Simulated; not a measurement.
# Data sheet: WSe2 (DFT)

WSe₂:
```xyz
6
Lattice="3.2500 0.0000 0.0000 -1.6250 2.8146 0.0000 0.0000 0.0000 12.8190" Properties=species:S:1:pos:R:3 pbc="T T T"
W      1.6250     0.9382     9.6142
W      0.0000     1.8764     3.2047
Se     0.0000     1.8764    11.2809
Se     1.6250     0.9382     1.5381
Se     1.6250     0.9382     4.8714
Se     0.0000     1.8764     7.9476
```

Space group P6_3/mmc (No. 194); conventional cell a = b = 3.2500 Å, c = 12.8190 Å, α = β = 90.00°, γ = 120.00°.

Method: plane-wave PAW LDA. Structure relaxed to zero pressure with the same functional. Other levels are named where they apply.

### Cell and energy

Volume per atom: 19.54 Å³
Density: 9.68 g/cm³
Formation energy from the elements (no fitted shifts): -0.61 eV/atom

### Electronic structure

- Band gap: 0.86 eV (indirect)
- Valence-band maximum: at Γ
- Conduction-band minimum: on the K–Γ line, 45 % of the way from K (6 equivalent valleys)
- Smallest direct gap on the standard path: 1.62 eV
- Electron effective mass: 0.39, 0.42, 0.50 mₑ (principal values)
- Hole effective mass: 0.75, 0.75, 1.2 mₑ (principal values)

### Mechanics

Elastic constants (relaxed ions, GPa): C11 = 211, C12 = 40.4, C13 = 12.3, C33 = 51.8, C44 = 20.9
Mechanical stability: stable (all eigenvalues of C positive)
Hill bulk and shear moduli: 54.3 and 42.9 GPa
Young's modulus: 102 GPa
Poisson's ratio: 0.19
Debye temperature from the elastic constants: 256 K

### Dielectric response

- Electronic dielectric constant ε∞ (DFPT) = 15.3 (xx = yy), 8.06 (zz)
- Static dielectric constant ε0 (ions relaxed, cell fixed) = 15.6 (xx = yy), 8.14 (zz)
- Born charges (a third of the trace) = W -1.20, Se +0.60 e

### Phonons

Highest zone-centre frequency (without LO–TO term): 310 cm⁻¹
Zone-centre stability: no imaginary mode at Γ
Dynamical stability on the path: stable (no imaginary branch)
Zero-point energy: 35.4 meV/atom
Vibrational entropy at 300 K: 30.5 J/(K·mol of atoms)

Measured values beside these (the calculation is for a static lattice, so differences also hold thermal and zero-point effects unless the basis says static lattice):

```tsv
quantity	measured	LDA	basis and source
gap (eV)	1.20	0.86 (no spin–orbit coupling)	bulk 2H; room temperature; as given in Carlos M. O. Bastos, Rafael Besse, Juarez L. F. Da Silva et al., Physical Review Materials (2019), arXiv:1903.08112
a (Å)	3.282	3.250	room temperature; 300 K; as given in arXiv:1605.07067
c (Å)	12.960	12.819	room temperature; 300 K; as given in arXiv:1605.07067
```

Symmetry was held in the LDA relaxation. The run is not spin-polarised. A crystal of weakly bound layers computed without a dispersion correction: the cell and the soft elastic constants depend strongly on that. The references are the lowest solids computed at this level, not always the standard phases. Scalar-relativistic: spin–orbit coupling is off unless named, which matters more the heavier the elements.

Potentials: the earlier of the program's two PAW sets. The files were generated under PBE; for other functionals the program regenerates the frozen cores, and for LDA and PBEsol the local potential too.
